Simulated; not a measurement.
# AlNH3 (quartet): PBE, r2SCAN, PBE0 over a scan of the distance Al1–H4 along a hydrogen transfer, cc-pVDZ

How well do these functionals follow the top wave-function level for AlNH3 (quartet) over a scan of the distance Al1–H4 along a hydrogen transfer?

Computed with an electronic-structure code, Gaussian basis. Level: cc-pVDZ, all electrons in the functionals.

The runs, in order: PBE, r2SCAN, PBE0, at 1.475 Å; 1.586 Å; 1.644 Å; 1.702 Å; 1.759 Å; 1.817 Å; 1.875 Å; 1.933 Å; 1.991 Å.

20 further runs of the same task are left out: 9 for a known fault of the program, 11 that didn't finish.

### 1 The system

The geometry derives from fragments relaxed apart (PBE0/def2-TZVP) and kept rigid, so it is no stationary point. A hydrogen atom is moved between rigid fragments.

5 atoms, charge 0, spin multiplicity 4.

Atoms are counted from 1 here; the program's logs count them from 0.

Bond lengths: Al1–H2 1.586 Å, Al1–H3 1.586 Å, Al1–H4 1.586 Å. Angles: H2–Al1–H3 120.0°, H2–Al1–H4 120.0°, H3–Al1–H4 120.0°.

No dispersion term is added.

The geometry shown and the zero of energy belong to the point 1.586 Å. The yardstick, UCCSDT(Q), and other wave-function levels (R restricted, U unrestricted, valence and pair active spaces) come from earlier runs.

### 2 PBE, 1.475 Å

in.yaml reads:

```yaml
crystal:
  periodic: [false, false, false]
  atoms:
    - {symbol: Al, position_ang: [-0.962068, 0.000000, 0.000000]}
    - {symbol: H, position_ang: [-1.754991, 1.373384, 0.000000]}
    - {symbol: H, position_ang: [-1.754991, -1.373384, 0.000000]}
    - {symbol: H, position_ang: [0.512932, 0.000000, 0.000000]}
    - {symbol: N, position_ang: [2.068932, 0.000000, 0.000000]}
basis:
  gaussian: {orbitals: cc-pVDZ}
magnetization: {spin_polarized: true, initial_magnetization: 3}
hamiltonian: {xc: {name: PBE}}
output: {orbitals: {seedname: orbitals}}
```

Run with:

```
$ dft run in.yaml --threads 1 --pin off --events-out ev --progress --plain --max-ram 2393MiB
```

Log:

```text
Functional definition: PBE
  name "PBE"
  cite "Perdew, Burke & Ernzerhof, Phys. Rev. Lett. 77, 3865 (1996) doi:10.1103/PhysRevLett.77.3865"
  parent pbe
  parameter kappa = 0.804
  parameter beta = 0.06672455060314922
  exchange = pbe_x(kappa = kappa, mu = beta*pi^2/3)
  correlation = pbe_c(beta = beta)
625 factors; their error is unknown
mean field evaluation 1: about -8122.5716 eV, gradient 1.2e1 eV
mean field evaluation 2: about -8123.1119 eV, gradient 9.5e0 eV
mean field evaluation 4: about -8123.6808 eV, gradient 4.0e-1 eV
mean field evaluation 8: about -8123.6535 eV, gradient 7.3e-3 eV
mean field -8123.65347407 eV, -298.5387587619 hartree, gradient 8.4e-6 eV, S^2 3.753657; 0 other end points of the search recorded, 0 dependent functions left out
reference -8123.65351168 eV, -298.5387601441 hartree; 13, 10 occupied and 34, 37 virtual orbitals, 625 factors
Total energy: -8123.65351168 eV, -298.5387601441 hartree
```

Run time: 1.1 s. Hardware: 1 thread of Arm Neoverse V1, shared host.

From the report: ⟨S²⟩ of the determinant 3.754 (pure quartet: 3.75).

### 3 PBE, 1.586 Å

in.yaml reads:

```yaml
crystal:
  periodic: [false, false, false]
  atoms:
    - {symbol: Al, position_ang: [-0.964606, 0.000000, 0.000000]}
    - {symbol: H, position_ang: [-1.757530, 1.373384, 0.000000]}
    - {symbol: H, position_ang: [-1.757530, -1.373384, 0.000000]}
    - {symbol: H, position_ang: [0.621241, 0.000000, 0.000000]}
    - {symbol: N, position_ang: [2.066394, 0.000000, 0.000000]}
basis:
  gaussian: {orbitals: cc-pVDZ}
magnetization: {spin_polarized: true, initial_magnetization: 3}
hamiltonian: {xc: {name: PBE}}
output: {orbitals: {seedname: orbitals}}
```

Launched as before.

Log, shortened:

```text
Functional definition: PBE
  name "PBE"
  cite "Perdew, Burke & Ernzerhof, Phys. Rev. Lett. 77, 3865 (1996) doi:10.1103/PhysRevLett.77.3865"
  parent pbe
[...]
625 factors; their error is unknown
[...]
mean field -8123.83297346 eV, -298.5453552430 hartree, gradient 1.3e-5 eV, S^2 3.754910; 0 other end points of the search recorded, 0 dependent functions left out
reference -8123.83301153 eV, -298.5453566418 hartree; 13, 10 occupied and 34, 37 virtual orbitals, 625 factors
Total energy: -8123.83301153 eV, -298.5453566418 hartree
```

It took 1.2 s on 1 thread of Arm Neoverse V1, shared host.

From the report: ⟨S²⟩ of the determinant 3.755 (pure quartet: 3.75).

### 4 PBE, 1.644 Å

in.yaml reads:

```yaml
crystal:
  periodic: [false, false, false]
  atoms:
    - {symbol: Al, position_ang: [-0.965938, 0.000000, 0.000000]}
    - {symbol: H, position_ang: [-1.758862, 1.373384, 0.000000]}
    - {symbol: H, position_ang: [-1.758862, -1.373384, 0.000000]}
    - {symbol: H, position_ang: [0.678062, 0.000000, 0.000000]}
    - {symbol: N, position_ang: [2.065062, 0.000000, 0.000000]}
basis:
  gaussian: {orbitals: cc-pVDZ}
magnetization: {spin_polarized: true, initial_magnetization: 3}
hamiltonian: {xc: {name: PBE}}
output: {orbitals: {seedname: orbitals}}
```

The command is unchanged.

Log, shortened:

```text
Functional definition: PBE
  name "PBE"
  cite "Perdew, Burke & Ernzerhof, Phys. Rev. Lett. 77, 3865 (1996) doi:10.1103/PhysRevLett.77.3865"
  parent pbe
[...]
625 factors; their error is unknown
[...]
mean field -8123.89278595 eV, -298.5475533114 hartree, gradient 1.1e-5 eV, S^2 3.755502; 3 other end points of the search recorded, 0 dependent functions left out
reference -8123.89282434 eV, -298.5475547223 hartree; 13, 10 occupied and 34, 37 virtual orbitals, 625 factors
Total energy: -8123.89282434 eV, -298.5475547223 hartree
```

Wall time 2.4 s (1 thread of Arm Neoverse V1, shared host).

From the report: ⟨S²⟩ of the determinant 3.756 (pure quartet: 3.75).

From 1.586 Å: -59.8 meV.

### 5 PBE, 1.702 Å

in.yaml reads:

```yaml
crystal:
  periodic: [false, false, false]
  atoms:
    - {symbol: Al, position_ang: [-0.967266, 0.000000, 0.000000]}
    - {symbol: H, position_ang: [-1.760190, 1.373384, 0.000000]}
    - {symbol: H, position_ang: [-1.760190, -1.373384, 0.000000]}
    - {symbol: H, position_ang: [0.734734, 0.000000, 0.000000]}
    - {symbol: N, position_ang: [2.063734, 0.000000, 0.000000]}
basis:
  gaussian: {orbitals: cc-pVDZ}
magnetization: {spin_polarized: true, initial_magnetization: 3}
hamiltonian: {xc: {name: PBE}}
output: {orbitals: {seedname: orbitals}}
```

The command is unchanged.

Log, shortened:

```text
Functional definition: PBE
  name "PBE"
  cite "Perdew, Burke & Ernzerhof, Phys. Rev. Lett. 77, 3865 (1996) doi:10.1103/PhysRevLett.77.3865"
  parent pbe
[...]
625 factors; their error is unknown
[...]
mean field -8123.94483853 eV, -298.5494662085 hartree, gradient 1.1e-5 eV, S^2 3.755883; 3 other end points of the search recorded, 0 dependent functions left out
reference -8123.94487731 eV, -298.5494676335 hartree; 13, 10 occupied and 34, 37 virtual orbitals, 625 factors
Total energy: -8123.94487731 eV, -298.5494676335 hartree
```

Run time: 2.4 s. Hardware: 1 thread of Arm Neoverse V1, shared host.

From the report: ⟨S²⟩ of the determinant 3.756 (pure quartet: 3.75).

From 1.586 Å: -111.9 meV.

### 6 PBE, 1.759 Å

in.yaml reads:

```yaml
crystal:
  periodic: [false, false, false]
  atoms:
    - {symbol: Al, position_ang: [-0.968572, 0.000000, 0.000000]}
    - {symbol: H, position_ang: [-1.761495, 1.373384, 0.000000]}
    - {symbol: H, position_ang: [-1.761495, -1.373384, 0.000000]}
    - {symbol: H, position_ang: [0.790428, 0.000000, 0.000000]}
    - {symbol: N, position_ang: [2.062428, 0.000000, 0.000000]}
basis:
  gaussian: {orbitals: cc-pVDZ}
magnetization: {spin_polarized: true, initial_magnetization: 3}
hamiltonian: {xc: {name: PBE}}
output: {orbitals: {seedname: orbitals}}
```

Launched as before.

Log, shortened:

```text
Functional definition: PBE
  name "PBE"
  cite "Perdew, Burke & Ernzerhof, Phys. Rev. Lett. 77, 3865 (1996) doi:10.1103/PhysRevLett.77.3865"
  parent pbe
[...]
625 factors; their error is unknown
[...]
mean field -8123.99424616 eV, -298.5512819052 hartree, gradient 1.3e-5 eV, S^2 3.755980; 3 other end points of the search recorded, 0 dependent functions left out
reference -8123.99428535 eV, -298.5512833454 hartree; 13, 10 occupied and 34, 37 virtual orbitals, 625 factors
Total energy: -8123.99428535 eV, -298.5512833454 hartree
```

Wall time 2.2 s (1 thread of Arm Neoverse V1, shared host).

From the report: ⟨S²⟩ of the determinant 3.756 (pure quartet: 3.75).

From 1.586 Å: -161.3 meV.

### 7 PBE, 1.817 Å

in.yaml reads:

```yaml
crystal:
  periodic: [false, false, false]
  atoms:
    - {symbol: Al, position_ang: [-0.969900, 0.000000, 0.000000]}
    - {symbol: H, position_ang: [-1.762824, 1.373384, 0.000000]}
    - {symbol: H, position_ang: [-1.762824, -1.373384, 0.000000]}
    - {symbol: H, position_ang: [0.847100, 0.000000, 0.000000]}
    - {symbol: N, position_ang: [2.061100, 0.000000, 0.000000]}
basis:
  gaussian: {orbitals: cc-pVDZ}
magnetization: {spin_polarized: true, initial_magnetization: 3}
hamiltonian: {xc: {name: PBE}}
output: {orbitals: {seedname: orbitals}}
```

The command is unchanged.

Log, shortened:

```text
Functional definition: PBE
  name "PBE"
  cite "Perdew, Burke & Ernzerhof, Phys. Rev. Lett. 77, 3865 (1996) doi:10.1103/PhysRevLett.77.3865"
  parent pbe
[...]
625 factors; their error is unknown
[...]
mean field -8124.04154927 eV, -298.5530202627 hartree, gradient 1.4e-5 eV, S^2 3.755820; 3 other end points of the search recorded, 0 dependent functions left out
reference -8124.04158889 eV, -298.5530217185 hartree; 13, 10 occupied and 34, 37 virtual orbitals, 625 factors
Total energy: -8124.04158889 eV, -298.5530217185 hartree
```

Wall time 2.3 s (1 thread of Arm Neoverse V1, shared host).

From the report: ⟨S²⟩ of the determinant 3.756 (pure quartet: 3.75).

From 1.586 Å: -208.6 meV.

### 8 PBE, 1.875 Å

in.yaml reads:

```yaml
crystal:
  periodic: [false, false, false]
  atoms:
    - {symbol: Al, position_ang: [-0.971228, 0.000000, 0.000000]}
    - {symbol: H, position_ang: [-1.764152, 1.373384, 0.000000]}
    - {symbol: H, position_ang: [-1.764152, -1.373384, 0.000000]}
    - {symbol: H, position_ang: [0.903772, 0.000000, 0.000000]}
    - {symbol: N, position_ang: [2.059772, 0.000000, 0.000000]}
basis:
  gaussian: {orbitals: cc-pVDZ}
magnetization: {spin_polarized: true, initial_magnetization: 3}
hamiltonian: {xc: {name: PBE}}
output: {orbitals: {seedname: orbitals}}
```

Launched as before.

Log, shortened:

```text
Functional definition: PBE
  name "PBE"
  cite "Perdew, Burke & Ernzerhof, Phys. Rev. Lett. 77, 3865 (1996) doi:10.1103/PhysRevLett.77.3865"
  parent pbe
[...]
625 factors; their error is unknown
[...]
mean field -8124.07619180 eV, -298.5542933521 hartree, gradient 1.5e-5 eV, S^2 3.755501; 3 other end points of the search recorded, 0 dependent functions left out
reference -8124.07623181 eV, -298.5542948223 hartree; 13, 10 occupied and 34, 37 virtual orbitals, 625 factors
Total energy: -8124.07623181 eV, -298.5542948223 hartree
```

Wall time 2.2 s (1 thread of Arm Neoverse V1, shared host).

From the report: ⟨S²⟩ of the determinant 3.756 (pure quartet: 3.75).

From 1.586 Å: -243.2 meV.

### 9 PBE, 1.933 Å

in.yaml reads:

```yaml
crystal:
  periodic: [false, false, false]
  atoms:
    - {symbol: Al, position_ang: [-0.972557, 0.000000, 0.000000]}
    - {symbol: H, position_ang: [-1.765480, 1.373384, 0.000000]}
    - {symbol: H, position_ang: [-1.765480, -1.373384, 0.000000]}
    - {symbol: H, position_ang: [0.960443, 0.000000, 0.000000]}
    - {symbol: N, position_ang: [2.058443, 0.000000, 0.000000]}
basis:
  gaussian: {orbitals: cc-pVDZ}
magnetization: {spin_polarized: true, initial_magnetization: 3}
hamiltonian: {xc: {name: PBE}}
output: {orbitals: {seedname: orbitals}}
```

The command is unchanged.

Log, shortened:

```text
Functional definition: PBE
  name "PBE"
  cite "Perdew, Burke & Ernzerhof, Phys. Rev. Lett. 77, 3865 (1996) doi:10.1103/PhysRevLett.77.3865"
  parent pbe
[...]
625 factors; their error is unknown
[...]
mean field -8124.07863137 eV, -298.5543830044 hartree, gradient 1.5e-5 eV, S^2 3.755147; 3 other end points of the search recorded, 0 dependent functions left out
reference -8124.07867170 eV, -298.5543844868 hartree; 13, 10 occupied and 34, 37 virtual orbitals, 625 factors
Total energy: -8124.07867170 eV, -298.5543844868 hartree
```

Wall time 2.2 s (1 thread of Arm Neoverse V1, shared host).

From the report: ⟨S²⟩ of the determinant 3.755 (pure quartet: 3.75).

From 1.586 Å: -245.7 meV.

### 10 PBE, 1.991 Å

in.yaml reads:

```yaml
crystal:
  periodic: [false, false, false]
  atoms:
    - {symbol: Al, position_ang: [-0.973885, 0.000000, 0.000000]}
    - {symbol: H, position_ang: [-1.766809, 1.373384, 0.000000]}
    - {symbol: H, position_ang: [-1.766809, -1.373384, 0.000000]}
    - {symbol: H, position_ang: [1.017115, 0.000000, 0.000000]}
    - {symbol: N, position_ang: [2.057115, 0.000000, 0.000000]}
basis:
  gaussian: {orbitals: cc-pVDZ}
magnetization: {spin_polarized: true, initial_magnetization: 3}
hamiltonian: {xc: {name: PBE}}
output: {orbitals: {seedname: orbitals}}
```

Same command.

Log, shortened:

```text
Functional definition: PBE
  name "PBE"
  cite "Perdew, Burke & Ernzerhof, Phys. Rev. Lett. 77, 3865 (1996) doi:10.1103/PhysRevLett.77.3865"
  parent pbe
[...]
625 factors; their error is unknown
[...]
mean field -8124.01791183 eV, -298.5521516026 hartree, gradient 1.3e-5 eV, S^2 3.754837; 0 other end points of the search recorded, 0 dependent functions left out
reference -8124.01795243 eV, -298.5521530946 hartree; 13, 10 occupied and 34, 37 virtual orbitals, 625 factors
Total energy: -8124.01795243 eV, -298.5521530946 hartree
```

It took 1.1 s on 1 thread of Arm Neoverse V1, shared host.

From the report: ⟨S²⟩ of the determinant 3.755 (pure quartet: 3.75).

From 1.586 Å: -184.9 meV.

### 11 r2SCAN, 1.475 Å

in.yaml reads:

```yaml
crystal:
  periodic: [false, false, false]
  atoms:
    - {symbol: Al, position_ang: [-0.962068, 0.000000, 0.000000]}
    - {symbol: H, position_ang: [-1.754991, 1.373384, 0.000000]}
    - {symbol: H, position_ang: [-1.754991, -1.373384, 0.000000]}
    - {symbol: H, position_ang: [0.512932, 0.000000, 0.000000]}
    - {symbol: N, position_ang: [2.068932, 0.000000, 0.000000]}
basis:
  gaussian: {orbitals: cc-pVDZ}
magnetization: {spin_polarized: true, initial_magnetization: 3}
hamiltonian: {xc: {name: r2SCAN}}
output: {forces: true}
```

The command is unchanged.

Log:

```text
Functional definition: r2SCAN
  name "r2SCAN"
  cite "Furness, Kaplan, Ning, Perdew & Sun, J. Phys. Chem. Lett. 11, 8208 (2020) doi:10.1021/acs.jpclett.0c02405"
  cite "Furness, Kaplan, Ning, Perdew & Sun, J. Phys. Chem. Lett. 11, 9248 (2020) doi:10.1021/acs.jpclett.0c03077"
  parent r2scan
  parameter k0 = 0.174
  parameter k1 = 0.065
  parameter a1 = 4.9479
  exchange = r2scan_x(k0 = k0, k1 = k1, a1 = a1)
  correlation = r2scan_c
625 factors; their error is unknown
mean field evaluation 1: about -8127.3971 eV, gradient 9.9e0 eV
mean field evaluation 2: about -8127.9022 eV, gradient 6.1e0 eV
mean field evaluation 4: about -8128.1361 eV, gradient 3.9e-1 eV
mean field evaluation 8: about -8128.1052 eV, gradient 7.3e-3 eV
mean field -8128.10524285 eV, -298.7023582471 hartree, gradient 3.9e-5 eV, S^2 3.757643; 0 other end points of the search recorded, 0 dependent functions left out
the calculation of the forces begins
reference -8128.10525706 eV, -298.7023587693 hartree; 13, 10 occupied and 34, 37 virtual orbitals, 625 factors
Total energy: -8128.10525706 eV, -298.7023587693 hartree
Atom 0 at    -0.962068     0.000000     0.000000 Å, force    -2.791799    -0.000000     0.000000 eV/Å
Atom 1 at    -1.754991     1.373384     0.000000 Å, force    -0.108727     0.137409    -0.000000 eV/Å
Atom 2 at    -1.754991    -1.373384     0.000000 Å, force    -0.108727    -0.137409     0.000000 eV/Å
Atom 3 at     0.512932     0.000000     0.000000 Å, force     1.811950    -0.000000    -0.000000 eV/Å
Atom 4 at     2.068932     0.000000     0.000000 Å, force     1.197303     0.000000     0.000000 eV/Å
Dipole moment:    -0.097998    -0.000000     0.000000 e Å
```

It took 3.1 s on 1 thread of Arm Neoverse V1, shared host.

From the report: ⟨S²⟩ of the determinant 3.758 (pure quartet: 3.75).

### 12 r2SCAN, 1.586 Å

in.yaml reads:

```yaml
crystal:
  periodic: [false, false, false]
  atoms:
    - {symbol: Al, position_ang: [-0.964606, 0.000000, 0.000000]}
    - {symbol: H, position_ang: [-1.757530, 1.373384, 0.000000]}
    - {symbol: H, position_ang: [-1.757530, -1.373384, 0.000000]}
    - {symbol: H, position_ang: [0.621241, 0.000000, 0.000000]}
    - {symbol: N, position_ang: [2.066394, 0.000000, 0.000000]}
basis:
  gaussian: {orbitals: cc-pVDZ}
magnetization: {spin_polarized: true, initial_magnetization: 3}
hamiltonian: {xc: {name: r2SCAN}}
```

Same command.

Log, shortened:

```text
Functional definition: r2SCAN
  name "r2SCAN"
  cite "Furness, Kaplan, Ning, Perdew & Sun, J. Phys. Chem. Lett. 11, 8208 (2020) doi:10.1021/acs.jpclett.0c02405"
  cite "Furness, Kaplan, Ning, Perdew & Sun, J. Phys. Chem. Lett. 11, 9248 (2020) doi:10.1021/acs.jpclett.0c03077"
  parent r2scan
[...]
625 factors; their error is unknown
[...]
mean field -8128.22976758 eV, -298.7069344464 hartree, gradient 2.8e-5 eV, S^2 3.760363; 0 other end points of the search recorded, 0 dependent functions left out
reference -8128.22978192 eV, -298.7069349735 hartree; 13, 10 occupied and 34, 37 virtual orbitals, 625 factors
Total energy: -8128.22978192 eV, -298.7069349735 hartree
```

Wall time 2.9 s (1 thread of Arm Neoverse V1, shared host).

From the report: ⟨S²⟩ of the determinant 3.760 (pure quartet: 3.75).

### 13 r2SCAN, 1.644 Å

in.yaml reads:

```yaml
crystal:
  periodic: [false, false, false]
  atoms:
    - {symbol: Al, position_ang: [-0.965938, 0.000000, 0.000000]}
    - {symbol: H, position_ang: [-1.758862, 1.373384, 0.000000]}
    - {symbol: H, position_ang: [-1.758862, -1.373384, 0.000000]}
    - {symbol: H, position_ang: [0.678062, 0.000000, 0.000000]}
    - {symbol: N, position_ang: [2.065062, 0.000000, 0.000000]}
basis:
  gaussian: {orbitals: cc-pVDZ}
magnetization: {spin_polarized: true, initial_magnetization: 3}
hamiltonian: {xc: {name: r2SCAN}}
```

The command is unchanged.

Log, shortened:

```text
Functional definition: r2SCAN
  name "r2SCAN"
  cite "Furness, Kaplan, Ning, Perdew & Sun, J. Phys. Chem. Lett. 11, 8208 (2020) doi:10.1021/acs.jpclett.0c02405"
  cite "Furness, Kaplan, Ning, Perdew & Sun, J. Phys. Chem. Lett. 11, 9248 (2020) doi:10.1021/acs.jpclett.0c03077"
  parent r2scan
[...]
625 factors; their error is unknown
[...]
mean field -8128.25920177 eV, -298.7080161331 hartree, gradient 4.0e-5 eV, S^2 3.761826; 0 other end points of the search recorded, 0 dependent functions left out
reference -8128.25921620 eV, -298.7080166633 hartree; 13, 10 occupied and 34, 37 virtual orbitals, 625 factors
Total energy: -8128.25921620 eV, -298.7080166633 hartree
```

Wall time 3.1 s (1 thread of Arm Neoverse V1, shared host).

From the report: ⟨S²⟩ of the determinant 3.762 (pure quartet: 3.75).

From 1.586 Å: -29.4 meV.

### 14 r2SCAN, 1.702 Å

in.yaml reads:

```yaml
crystal:
  periodic: [false, false, false]
  atoms:
    - {symbol: Al, position_ang: [-0.967266, 0.000000, 0.000000]}
    - {symbol: H, position_ang: [-1.760190, 1.373384, 0.000000]}
    - {symbol: H, position_ang: [-1.760190, -1.373384, 0.000000]}
    - {symbol: H, position_ang: [0.734734, 0.000000, 0.000000]}
    - {symbol: N, position_ang: [2.063734, 0.000000, 0.000000]}
basis:
  gaussian: {orbitals: cc-pVDZ}
magnetization: {spin_polarized: true, initial_magnetization: 3}
hamiltonian: {xc: {name: r2SCAN}}
output: {forces: true}
```

Launched as before.

Log:

```text
Functional definition: r2SCAN
  name "r2SCAN"
  cite "Furness, Kaplan, Ning, Perdew & Sun, J. Phys. Chem. Lett. 11, 8208 (2020) doi:10.1021/acs.jpclett.0c02405"
  cite "Furness, Kaplan, Ning, Perdew & Sun, J. Phys. Chem. Lett. 11, 9248 (2020) doi:10.1021/acs.jpclett.0c03077"
  parent r2scan
  parameter k0 = 0.174
  parameter k1 = 0.065
  parameter a1 = 4.9479
  exchange = r2scan_x(k0 = k0, k1 = k1, a1 = a1)
  correlation = r2scan_c
625 factors; their error is unknown
mean field evaluation 1: about -8127.4020 eV, gradient 1.1e1 eV
mean field evaluation 2: about -8127.5179 eV, gradient 1.1e1 eV
mean field evaluation 4: about -8128.3127 eV, gradient 5.1e-1 eV
mean field evaluation 8: about -8128.2836 eV, gradient 8.4e-2 eV
mean field evaluation 16: about -8128.2837 eV, gradient 4.4e-5 eV
mean field -8128.28369237 eV, -298.7089161460 hartree, gradient 4.4e-5 eV, S^2 3.762908; 0 other end points of the search recorded, 0 dependent functions left out
the calculation of the forces begins
reference -8128.28370690 eV, -298.7089166799 hartree; 13, 10 occupied and 34, 37 virtual orbitals, 625 factors
Total energy: -8128.28370690 eV, -298.7089166799 hartree
Atom 0 at    -0.967266     0.000000     0.000000 Å, force    -0.749828     0.000000    -0.000000 eV/Å
Atom 1 at    -1.760190     1.373384     0.000000 Å, force    -0.135630     0.175105     0.000000 eV/Å
Atom 2 at    -1.760190    -1.373384     0.000000 Å, force    -0.135630    -0.175105     0.000000 eV/Å
Atom 3 at     0.734734     0.000000     0.000000 Å, force     0.442386    -0.000000     0.000000 eV/Å
Atom 4 at     2.063734     0.000000     0.000000 Å, force     0.578703    -0.000000    -0.000000 eV/Å
Dipole moment:    -0.137809    -0.000000    -0.000000 e Å
```

Wall time 3.4 s (1 thread of Arm Neoverse V1, shared host).

From the report: ⟨S²⟩ of the determinant 3.763 (pure quartet: 3.75).

From 1.586 Å: -53.9 meV.

(Continued in part 2 of 3.)
